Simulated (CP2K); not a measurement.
**B3LYP/6-311+G(d,p) run of PF3 (SMILES FP(F)F)**

Aim: the energy change on altering one bond length of PF3 at B3LYP/6-311+G**, from 2 runs. 

The results are computed with CP2K 2026.2.

1 further run of the same task is left out (it didn't finish).

**Experimental background.**

From NIST CCCBDB, for the gas: dipole moment 1.03 D.

The results are compared with them further down.

## 1. The molecule

The species is PF3 (4 atoms), meant as a singlet with charge 0. SMILES: `FP(F)F`. The shape is that of a PBE0-D4/def2-TZVP optimisation.

Bond lengths: F1–P2 1.572 Å, P2–F3 1.572 Å, P2–F4 1.572 Å. Angles: F1–P2–F3 97.6°, F1–P2–F4 97.6°, F3–P2–F4 97.6°.

## 2. A single-point energy at B3LYP/6-311+G(d,p)

molecule.inp reads:

```
&GLOBAL
    PROJECT_NAME molecule
    RUN_TYPE ENERGY
    PRINT_LEVEL MEDIUM
&END GLOBAL
&FORCE_EVAL
    METHOD QUICKSTEP
    &DFT
        BASIS_SET_FILE_NAME ./6_311pgss.basis
        POTENTIAL_FILE_NAME POTENTIAL
        CHARGE 0
        MULTIPLICITY 1
        # Quickstep
        &QS
            METHOD GAPW
            EPS_DEFAULT 1.0E-10
        &END QS
        # real-space grids
        &MGRID
            CUTOFF 280
            REL_CUTOFF 50
            NGRIDS 4
        &END MGRID
        # isolated system
        &POISSON
            PERIODIC NONE
            POISSON_SOLVER WAVELET
        &END POISSON
        &SCF
            SCF_GUESS ATOMIC
            EPS_SCF 1.0E-06
            MAX_SCF 40
            &OT ON
                MINIMIZER CG
                PRECONDITIONER FULL_SINGLE_INVERSE
                LINESEARCH 3PNT
            &END OT
            &OUTER_SCF
                EPS_SCF 1.0E-06
                MAX_SCF 10
            &END OUTER_SCF
        &END SCF
        # functional
        &XC
            &XC_FUNCTIONAL
                &HYB_GGA_XC_B3LYP
                &END HYB_GGA_XC_B3LYP
            &END XC_FUNCTIONAL
            &HF
                FRACTION 0.2
                &SCREENING
                    EPS_SCHWARZ 1.0E-10
                    SCREEN_ON_INITIAL_P F
                &END SCREENING
                &INTERACTION_POTENTIAL
                    POTENTIAL_TYPE COULOMB
                &END INTERACTION_POTENTIAL
                &MEMORY
                    MAX_MEMORY 1050
                &END MEMORY
            &END HF
        &END XC
        # extra output
        &PRINT
            &MOMENTS
                PERIODIC F
                REFERENCE COM
                MAX_MOMENT 1
            &END MOMENTS
            &MO_CUBES
                NLUMO 1
                NHOMO -1
                WRITE_CUBE F
            &END MO_CUBES
            &LOWDIN ON
            &END LOWDIN
            &HIRSHFELD OFF
            &END HIRSHFELD
            &MO_MOLDEN ON
                NDIGITS 8
                NLUMO 1
            &END MO_MOLDEN
        &END PRINT
    &END DFT
    # structure
    &SUBSYS
        # box in angstrom
        &CELL
            ABC [angstrom] 13.5 13.5 13.5
            PERIODIC NONE
        &END CELL
        &COORD
            UNIT bohr
            F      1.5767875    -1.2532664     1.6525655
            P     -0.5621935     0.5945078     0.7413396
            F     -2.0067002    -1.3161942    -1.0145940
            F      0.9921062     1.9751417    -1.3795001
        &END COORD
        &TOPOLOGY
            &CENTER_COORDINATES
            &END CENTER_COORDINATES
        &END TOPOLOGY
        &KIND F
            BASIS_SET 6-311pGss
            POTENTIAL ALL
            LEBEDEV_GRID 194
            RADIAL_GRID 100
        &END KIND
        &KIND P
            BASIS_SET 6-311pGss
            POTENTIAL ALL
            LEBEDEV_GRID 194
            RADIAL_GRID 100
        &END KIND
    &END SUBSYS
&END FORCE_EVAL
```

Command:

```console
$ OMP_NUM_THREADS=1 cp2k.psmp molecule.inp > molecule.out
```

The log of the run:

```text
CP2K| version string:                                       CP2K version 2026.2
[...]
 GLOBAL| Method name                                                        CP2K
[...]
 GLOBAL| Run type                                                         ENERGY
[...]
 DFT| Spin restricted Kohn-Sham (RKS) calculation                            RKS
 DFT| Multiplicity                                                             1
[...]
 DFT| Charge                                                                   0
[...]
 FUNCTIONAL| HYB_GGA_XC_B3LYP:
[...]
 QS| Method:                                                                GAPW
[...]
 QS| Density cutoff [a.u.]:                                                140.0
[...]
 QS| Relative density cutoff [a.u.]:                                        25.0
[...]
                             - Atoms:                                          4
[...]
                             - Spherical basis functions:                     96
[...]
 Number of electrons:                                                         42
[...]
     1 OT CG       0.64E-01   18.3     0.74676442      -618.9320689359 -6.19E+02
[...]
    19 OT CG       0.16E-02    3.5     0.00000081      -641.0869990468 -1.10E-11
  *** SCF run converged in    19 steps ***
[...]
  Overlap energy of the core charge distribution:               0.00000010096508
  Self energy of the core charge distribution:               -461.29790893607498
  Core Hamiltonian energy:                                   -207.26414179354904
  Hartree energy:                                              63.05711746561941
  Exchange-correlation energy:                                -13.37670918994852
  Hartree-Fock Exchange energy:                               -10.57806914707737
[...]
                     Mulliken Population Analysis
 #  Atom  Element  Kind  Atomic population                           Net charge
       1     F        1          9.230254                             -0.230254
       2     P        2         14.309031                              0.690969
       3     F        1          9.230370                             -0.230370
       4     F        1          9.230345                             -0.230345
 # Total charge                             42.000000                  0.000000
[...]
  Dipole moment [Debye]
    X= -0.7101296E+00 Y=  0.7513656E+00 Z=  0.9373271E+00  Total=      1.3954986
[...]
 HOMO - LUMO gap [eV] :    8.442384
 ENERGY| Total FORCE_EVAL ( QS ) energy [hartree]           -641.086999046757910
[...]
```

It took 19 min on 1 thread of Arm Neoverse V1, shared host; peak memory 1 GiB.

## 3. The distorted shape

mol.inp reads:

```
&GLOBAL
  PROJECT_NAME mol
  RUN_TYPE ENERGY
  PRINT_LEVEL MEDIUM
&END GLOBAL

&FORCE_EVAL
  METHOD Quickstep
  &DFT
    BASIS_SET_FILE_NAME ./6_311pgss.basis
    POTENTIAL_FILE_NAME POTENTIAL
    &QS
      METHOD GAPW
      EPS_DEFAULT 1.0E-10
    &END QS
    # plane-wave cutoff in Ry
    &MGRID
      CUTOFF 280
      REL_CUTOFF 50
      NGRIDS 4
    &END MGRID
    &POISSON
      PERIODIC NONE
      POISSON_SOLVER WAVELET
    &END POISSON
    &SCF
      SCF_GUESS ATOMIC
      EPS_SCF 1.0E-07
      MAX_SCF 100
      ADDED_MOS 5
      &DIAGONALIZATION
        ALGORITHM STANDARD
      &END DIAGONALIZATION
      &MIXING
        METHOD DIRECT_P_MIXING
        ALPHA 0.4
      &END MIXING
    &END SCF
    # exchange and correlation
    &XC
      &XC_FUNCTIONAL
        &HYB_GGA_XC_B3LYP
        &END HYB_GGA_XC_B3LYP
      &END XC_FUNCTIONAL
      # exact exchange
      &HF
        FRACTION 0.2
        &SCREENING
          EPS_SCHWARZ 1.0E-10
        &END SCREENING
        &MEMORY
          MAX_MEMORY 1050
        &END MEMORY
      &END HF
    &END XC
    # extra output
    &PRINT
      &MOMENTS
        PERIODIC F
        REFERENCE COM
        MAX_MOMENT 1
      &END MOMENTS
      &MO ON
        ENERGIES T
        OCCUPATION_NUMBERS T
        NDIGITS 6
        &EACH
          QS_SCF 0
        &END EACH
        ADD_LAST NUMERIC
      &END MO
      &LOWDIN ON
      &END LOWDIN
      &HIRSHFELD OFF
      &END HIRSHFELD
      &MO_MOLDEN ON
        NDIGITS 8
      &END MO_MOLDEN
    &END PRINT
  &END DFT
  &SUBSYS
    # box in angstrom
    &CELL
      ABC 13.8 13.8 13.8
      PERIODIC NONE
    &END CELL
    &COORD
      F      0.423128    -1.028519     1.435680
      P     -0.708772    -0.050719     0.953480
      F     -1.473172    -1.061819     0.024280
      F      0.525000     1.045200    -0.730000
    &END COORD
    &TOPOLOGY
      &CENTER_COORDINATES
      &END CENTER_COORDINATES
    &END TOPOLOGY
    &KIND F
      BASIS_SET 6-311pGss
      POTENTIAL ALL
      LEBEDEV_GRID 194
      RADIAL_GRID 100
    &END KIND
    &KIND P
      BASIS_SET 6-311pGss
      POTENTIAL ALL
      LEBEDEV_GRID 194
      RADIAL_GRID 100
    &END KIND
  &END SUBSYS
&END FORCE_EVAL
```

Command:

```console
$ OMP_NUM_THREADS=1 cp2k.psmp -i mol.inp > mol.out 2>&1
```

The log of the run:

```text
CP2K| version string:                                       CP2K version 2026.2
[...]
 GLOBAL| Method name                                                        CP2K
[...]
 GLOBAL| Run type                                                         ENERGY
[...]
 DFT| Spin restricted Kohn-Sham (RKS) calculation                            RKS
 DFT| Multiplicity                                                             1
[...]
 DFT| Charge                                                                   0
[...]
 FUNCTIONAL| HYB_GGA_XC_B3LYP:
[...]
 QS| Method:                                                                GAPW
[...]
 QS| Density cutoff [a.u.]:                                                140.0
[...]
 QS| Relative density cutoff [a.u.]:                                        25.0
[...]
                             - Atoms:                                          4
[...]
                             - Spherical basis functions:                     96
[...]
 Number of electrons:                                                         42
[...]
     1 P_Mix/Diag. 0.40E+00   18.3     0.73148283      -641.1948722614 -6.41E+02
[...]
    18 DIIS/Diag.  0.48E-06    4.0     0.00000006      -640.9986747741  1.14E-13
  *** SCF run converged in    18 steps ***
[...]
  Overlap energy of the core charge distribution:               0.00000006729461
  Self energy of the core charge distribution:               -461.29790893607498
  Core Hamiltonian energy:                                   -207.82803552399540
  Hartree energy:                                              63.48739697840418
  Exchange-correlation energy:                                -13.23465001488038
  Hartree-Fock Exchange energy:                               -10.52814207650714
[...]
                     Mulliken Population Analysis
 #  Atom  Element  Kind  Atomic population                           Net charge
       1     F        1          9.135547                             -0.135547
       2     P        2         14.229408                              0.770592
       3     F        1          9.135610                             -0.135610
       4     F        1          9.499435                             -0.499435
 # Total charge                             42.000000                 -0.000000
[...]
  Dipole moment [Debye]
    X= -0.2888656E+01 Y= -0.1343852E+01 Z=  0.3913178E+01  Total=      5.0461113
 ENERGY| Total FORCE_EVAL ( QS ) energy [hartree]           -640.998674774108963
[...]
```

Wall time 88 s (1 thread of Arm Neoverse V1, shared host); peak memory 1.2 GiB.

## 4. Summary of results

At B3LYP/6-311+G**:

```
                                                         quantity          value
                                        first shape: total energy  -641.08700 Eh
                                       first shape: dipole moment         1.40 D
                                         first shape: HOMO energy       -9.30 eV
                                         first shape: LUMO energy       -0.86 eV
                                       first shape: HOMO–LUMO gap        8.44 eV
                                    distorted shape: total energy  -640.99867 Eh
                                   distorted shape: dipole moment         5.05 D
                                     distorted shape: HOMO energy       -9.15 eV
                                     distorted shape: LUMO energy       -4.37 eV
                                   distorted shape: HOMO–LUMO gap        4.78 eV
energy change with the P2–F4 bond stretched from 1.572 to 2.357 Å       2.403 eV
```

In words: With the P2–F4 bond stretched from 1.572 to 2.357 Å the energy rises by 2.40 eV (55 kcal/mol). The first shape isn't relaxed at this level, so the change isn't measured from a minimum. The measured dipole moment is 1.03 D (NIST CCCBDB); the computed value is 0.37 D (35 %) too high.
